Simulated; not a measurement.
# CH₄Si (built from SMILES C[SiH]): functionals against CCSD(T) at one geometry

A test off equilibrium: a displaced guess of a reacting structure is computed at several levels, and each is set against CCSD(T).

Computed with an electronic-structure code, Gaussian basis. Level: single points in def2-TZVPP.

Correlated methods freeze the cores. B3LYP uses VWN-RPA correlation.

### 1 The system as given

6 atoms, charge 0, spin multiplicity 1.

Atoms are counted from 1 here; the program's logs count them from 0.

Bond lengths: H1–C2 1.337 Å, H1–Si3 1.685 Å, C2–Si3 1.816 Å, C2–H5 0.848 Å, C2–H6 1.215 Å, Si3–H4 1.706 Å. Angles: C2–H1–Si3 72.9°, H1–C2–Si3 62.4°, H1–C2–H5 117.6°, H1–C2–H6 97.1°, Si3–C2–H5 120.7°, Si3–C2–H6 106.1°, H5–C2–H6 130.4°, H1–Si3–C2 44.7°, H1–Si3–H4 96.2°, C2–Si3–H4 92.4°.

Geometry (Å):

```xyz
6
charge 0, multiplicity 1
H    -0.6962   -0.2004    0.8341
C    -0.4117    0.3610   -0.3453
Si    0.6286   -1.0248    0.1981
H     1.8190    0.0228    0.8277
H    -0.1125    1.1546   -0.3406
H    -1.3298   -0.1312   -0.9709
```

### 2 CCSD(T)/def2-TZVPP

File run/in.yaml:

```yaml
crystal:
  periodic: [false, false, false]
  atoms:
    - {symbol: H, position_ang: [-0.696200, -0.200400, 0.834100]}
    - {symbol: C, position_ang: [-0.411700, 0.361000, -0.345300]}
    - {symbol: Si, position_ang: [0.628600, -1.024800, 0.198100]}
    - {symbol: H, position_ang: [1.819000, 0.022800, 0.827700]}
    - {symbol: H, position_ang: [-0.112500, 1.154600, -0.340600]}
    - {symbol: H, position_ang: [-1.329800, -0.131200, -0.970900]}
basis:
  gaussian: {orbitals: def2-TZVPP}
correlation: {method: ccsd_t}
output: {forces: true}
```

The command line of these runs was not kept.

What it wrote:

```text
Functional definition: HF
  name "HF"
  cite "Fock, Z. Phys. 61, 126 (1930) doi:10.1007/BF01340294"
  parent pbe
  exchange = exact_x
  correlation = 0
735 factors; integrals over basis functions are off by at most 1.1e-3 eV
mean field evaluation 1: about -8949.5707 eV, gradient 2.7e1 eV
mean field evaluation 2: about -8949.5734 eV, gradient 2.7e1 eV
mean field evaluation 4: about -8951.6771 eV, gradient 2.6e0 eV
mean field evaluation 8: about -8951.7174 eV, gradient 1.7e-1 eV
mean field evaluation 16: about -8951.2268 eV, gradient 1.3e1 eV
mean field evaluation 32: about -8943.5763 eV, gradient 4.9e-2 eV
mean field -8951.71790895 eV, -328.9695654615 hartree, gradient 1.5e-6 eV, S^2 0.000000; 0 other end points of the search recorded, 0 dependent functions left out
6 core orbitals not correlated: weight in the atoms' cores, before any rotation towards them, 1.000 or more for the frozen orbitals, at most 0.000 for the correlated occupied ones
reference -8951.71790895 eV, -328.9695654615 hartree; 6, 6 occupied and 117, 117 virtual orbitals, 735 factors
second order -7.99459961 eV of doubles, -0.00000000 eV of singles
cycle   1  -8.59222757 eV  change   -6.0e-1 eV  update   7.7e-2
cycle   2  -8.90264081 eV  change   -3.1e-1 eV  update   2.8e-2
cycle   3  -8.94457359 eV  change   -4.2e-2 eV  update   1.1e-2
cycle   4  -8.94196585 eV  change    2.6e-3 eV  update   3.9e-3
cycle   5  -8.94196590 eV  change   -4.9e-8 eV  update   1.6e-3
cycle   6  -8.94185781 eV  change    1.1e-4 eV  update   7.0e-4
cycle   7  -8.94190810 eV  change   -5.0e-5 eV  update   3.5e-4
cycle   8  -8.94196796 eV  change   -6.0e-5 eV  update   1.4e-4
cycle   9  -8.94192560 eV  change    4.2e-5 eV  update   5.9e-5
cycle  10  -8.94192542 eV  change    1.8e-7 eV  update   1.8e-5
cycle  11  -8.94193100 eV  change   -5.6e-6 eV  update   6.7e-6
cycle  12  -8.94193049 eV  change    5.1e-7 eV  update   2.6e-6
perturbative correction -0.37276961 eV, -0.0136990304 hartree
the calculation of the forces begins
Total energy: -8961.03260904 eV, -329.3118743763 hartree
Atom 0 at    -0.696200    -0.200400     0.834100 Å, force    -0.361375     2.004944    -1.396414 eV/Å
Atom 1 at    -0.411700     0.361000    -0.345300 Å, force    -8.122330   -19.418383    -0.027329 eV/Å
Atom 2 at     0.628600    -1.024800     0.198100 Å, force     2.721967     0.119039     0.397231 eV/Å
Atom 3 at     1.819000     0.022800     0.827700 Å, force    -1.258297    -1.184954    -0.524781 eV/Å
Atom 4 at    -0.112500     1.154600    -0.340600 Å, force     4.983817    16.318903     0.091063 eV/Å
Atom 5 at    -1.329800    -0.131200    -0.970900 Å, force     2.036219     2.160450     1.460231 eV/Å
Dipole moment:    -0.258405     0.192870    -0.143947 e Å
```

Wall time 11 s (4 threads, shared host); peak memory 1.1 GiB.

### 3 PBE0-D4/def2-TZVPP

run/in.yaml, as its differences from that of step 2:

```diff
@@ -11,3 +11,3 @@
   gaussian: {orbitals: def2-TZVPP}
-correlation: {method: ccsd_t}
-output: {forces: true}
+hamiltonian: {xc: pbe0, dispersion: d4}
+output: {forces: true, orbitals: {seedname: orbitals}}
```

What it wrote:

```text
Functional definition: PBE0
  name "PBE0"
  cite "Adamo & Barone, J. Chem. Phys. 110, 6158 (1999) doi:10.1063/1.478522"
  cite "Perdew, Burke & Ernzerhof, Phys. Rev. Lett. 77, 3865 (1996) doi:10.1103/PhysRevLett.77.3865"
[... 1 set-up line as earlier in the session ...]
  parameter a = 0.25
  parameter kappa = 0.804
  parameter beta = 0.06672455060314922
  exchange = (1 - a)*pbe_x(kappa = kappa, mu = beta*pi^2/3) + a*exact_x
  correlation = pbe_c(beta = beta)
707 factors; their error is unknown
mean field evaluation 1: about -8963.9995 eV, gradient 5.4e1 eV
mean field evaluation 2: about -8955.5275 eV, gradient 7.0e1 eV
mean field evaluation 4: about -8970.8836 eV, gradient 2.2e0 eV
mean field evaluation 8: about -8970.9103 eV, gradient 5.8e-2 eV
mean field evaluation 16: about -8970.9103 eV, gradient 1.4e-5 eV
mean field -8970.91033737 eV, -329.6748741971 hartree, gradient 1.4e-5 eV, S^2 0.000000; 0 other end points of the search recorded, 0 dependent functions left out
the calculation of the forces begins
reference -8970.91036195 eV, -329.6748751003 hartree; 12, 12 occupied and 117, 117 virtual orbitals, 707 factors
Total energy: -8970.97844089 eV, -329.6773769553 hartree
Atom 0 at    -0.696200    -0.200400     0.834100 Å, force    -0.358487     1.931972    -1.390333 eV/Å
Atom 1 at    -0.411700     0.361000    -0.345300 Å, force    -8.034939   -19.545387     0.012793 eV/Å
Atom 2 at     0.628600    -1.024800     0.198100 Å, force     2.497174     0.271812     0.327115 eV/Å
Atom 3 at     1.819000     0.022800     0.827700 Å, force    -1.203886    -1.130333    -0.513251 eV/Å
Atom 4 at    -0.112500     1.154600    -0.340600 Å, force     5.022733    16.313782     0.074479 eV/Å
Atom 5 at    -1.329800    -0.131200    -0.970900 Å, force     2.077405     2.158154     1.489198 eV/Å
Dipole moment:    -0.266472     0.203401    -0.145677 e Å
```

Wall time 0.7 s (4 threads, shared host); peak memory 0.19 GiB.

### 4 wB97M-V/def2-TZVPP

run/in.yaml, as its differences from that of step 3:

```diff
@@ -11,3 +11,3 @@
   gaussian: {orbitals: def2-TZVPP}
-hamiltonian: {xc: pbe0, dispersion: d4}
-output: {forces: true, orbitals: {seedname: orbitals}}
+hamiltonian: {xc: {name: wB97M-V}}
+output: {forces: true}
```

The log in run was not kept; the run's report gives a total energy of -8974.365438 eV.

Run time: 2.3 s. Hardware: 4 threads, shared host; peak memory 0.24 GiB.

### 5 r2SCAN-D4/def2-TZVPP

run/in.yaml, as its differences from that of step 4:

```diff
@@ -11,3 +11,3 @@
   gaussian: {orbitals: def2-TZVPP}
-hamiltonian: {xc: {name: wB97M-V}}
+hamiltonian: {xc: r2scan, dispersion: d4}
 output: {forces: true}
```

The log in run was not kept; the run's report gives a total energy of -8974.159162 eV.

Run time: 1.2 s. Hardware: 4 threads, shared host; peak memory 0.14 GiB.

### 6 PBE-D4/def2-TZVPP

run/in.yaml, as its differences from that of step 5:

```diff
@@ -11,3 +11,3 @@
   gaussian: {orbitals: def2-TZVPP}
-hamiltonian: {xc: r2scan, dispersion: d4}
+hamiltonian: {xc: pbe, dispersion: d4}
 output: {forces: true}
```

What it wrote:

```text
Functional definition: PBE
  name "PBE"
[... 4 set-up lines as earlier in the session ...]
  exchange = pbe_x(kappa = kappa, mu = beta*pi^2/3)
[... 1 set-up line as earlier in the session ...]
704 factors; their error is unknown
mean field evaluation 1: about -8958.6775 eV, gradient 6.9e1 eV
mean field evaluation 2: about -8925.4463 eV, gradient 1.1e2 eV
mean field evaluation 4: about -8969.8783 eV, gradient 7.5e0 eV
mean field evaluation 8: about -8970.0613 eV, gradient 2.5e-1 eV
mean field evaluation 16: about -8970.0385 eV, gradient 6.3e-4 eV
mean field -8970.03849830 eV, -329.6428347022 hartree, gradient 3.9e-5 eV, S^2 0.000000; 0 other end points of the search recorded, 0 dependent functions left out
the calculation of the forces begins
reference -8970.03853116 eV, -329.6428359098 hartree; 12, 12 occupied and 117, 117 virtual orbitals, 704 factors
Total energy: -8970.12147943 eV, -329.6458842025 hartree
Atom 0 at    -0.696200    -0.200400     0.834100 Å, force    -0.386587     1.754590    -1.224207 eV/Å
Atom 1 at    -0.411700     0.361000    -0.345300 Å, force    -8.012574   -19.085028    -0.093130 eV/Å
Atom 2 at     0.628600    -1.024800     0.198100 Å, force     2.495339    -0.090092     0.384884 eV/Å
Atom 3 at     1.819000     0.022800     0.827700 Å, force    -1.058976    -0.993707    -0.450879 eV/Å
Atom 4 at    -0.112500     1.154600    -0.340600 Å, force     5.100210    16.399882     0.035914 eV/Å
Atom 5 at    -1.329800    -0.131200    -0.970900 Å, force     1.862588     2.014357     1.347419 eV/Å
Dipole moment:    -0.263597     0.199736    -0.143814 e Å
```

Wall time 0.6 s (4 threads, shared host); peak memory 0.12 GiB.

### 7 r2SCAN0-D4/def2-TZVPP

run/in.yaml, as its differences from that of step 6:

```diff
@@ -11,3 +11,3 @@
   gaussian: {orbitals: def2-TZVPP}
-hamiltonian: {xc: pbe, dispersion: d4}
+hamiltonian: {xc: {name: r2SCAN0}, dispersion: d4}
 output: {forces: true}
```

The log in run was not kept; the run's report gives a total energy of -8973.915273 eV.

Wall time 1.2 s (4 threads, shared host); peak memory 0.21 GiB.

### 8 B3LYP-D4/def2-TZVPP

run/in.yaml, as its differences from that of step 7:

```diff
@@ -11,3 +11,3 @@
   gaussian: {orbitals: def2-TZVPP}
-hamiltonian: {xc: {name: r2SCAN0}, dispersion: d4}
+hamiltonian: {xc: {name: B3LYP}, dispersion: d4}
 output: {forces: true}
```

The log in run was not kept; the run's report gives a total energy of -8976.597774 eV.

Run time: 0.75 s. Hardware: 4 threads, shared host; peak memory 0.18 GiB.

### 9 The levels compared

```
    method  RMS force component (eV/Å)  RMS error against CCSD(T) (eV/Å)  angle to CCSD(T) forces (°)  dipole (D)
   CCSD(T)                       6.507                         reference                    reference        1.70
   PBE0-D4                       6.516                             0.082                          0.7        1.76
   wB97M-V                       6.467                             0.089                          0.7        1.68
 r2SCAN-D4                       6.453                             0.105                          0.8        1.83
    PBE-D4                       6.439                             0.164                          1.3        1.73
r2SCAN0-D4                       6.511                             0.137                          1.2        1.80
  B3LYP-D4                       6.410                             0.111                          0.5        1.71
```

Energy less the free neutral atoms in their ground states at the same level (atoms from separate runs):

Differences are taken before rounding.

| method | rung | energy less atoms (kJ/mol) | from CCSD(T) (kJ/mol) |
| --- | --- | --- | --- |
| PBE-D4 | GGA | -1650.3 | -64.7 |
| r2SCAN-D4 | meta-GGA | -1628.8 | -43.2 |
| PBE0-D4 | hybrid | -1623.6 | -38.0 |
| B3LYP-D4 | hybrid | -1637.5 | -52.0 |
| r2SCAN0-D4 | hybrid | -1606.8 | -21.3 |
| wB97M-V | range-separated hybrid | -1644.9 | -59.4 |
| Hartree-Fock | wavefunction | -1121.1 | +464.4 |
| MP2 | wavefunction | -1571.8 | +13.8 |
| CCSD | wavefunction | -1561.4 | +24.1 |
| CCSD(T) | wavefunction | -1585.5 | 0 |

Cost and force error (times from a shared host):

```csv
method,time,RMS force error (eV/Å)
CCSD(T),11 s,0
PBE0-D4,0.7 s,0.082
wB97M-V,2.3 s,0.089
r2SCAN-D4,1.2 s,0.105
PBE-D4,0.6 s,0.164
r2SCAN0-D4,1.2 s,0.137
B3LYP-D4,0.75 s,0.111
```

### 10 What came out

| quantity | value |
| --- | --- |
| energy less free atoms, CCSD(T)/def2-TZVPP | -1585.5 kJ/mol |
| RMS force component | 6.410 to 6.516 eV/Å over the methods |
| RMS force error | PBE0-D4 0.082, wB97M-V 0.089, r2SCAN-D4 0.105, PBE-D4 0.164, r2SCAN0-D4 0.137, B3LYP-D4 0.111 eV/Å |
| HOMO and LUMO, PBE0-D4 | -6.51 and -1.84 eV |
| T1 diagnostic | 0.015 |

Against CCSD(T) the functionals' energies less atoms differ by -64.7 to -21.3 kJ/mol, PBE-D4 by -64.7 kJ/mol. A larger basis would deepen the CCSD(T) value, while the functionals are nearly converged already, so the order here is not reliable. On forces the order runs from PBE0-D4 to PBE-D4. Frozen-core CCSD(T) forces in triple zeta carry basis errors of their own, and this is one geometry, so small gaps rank nothing.
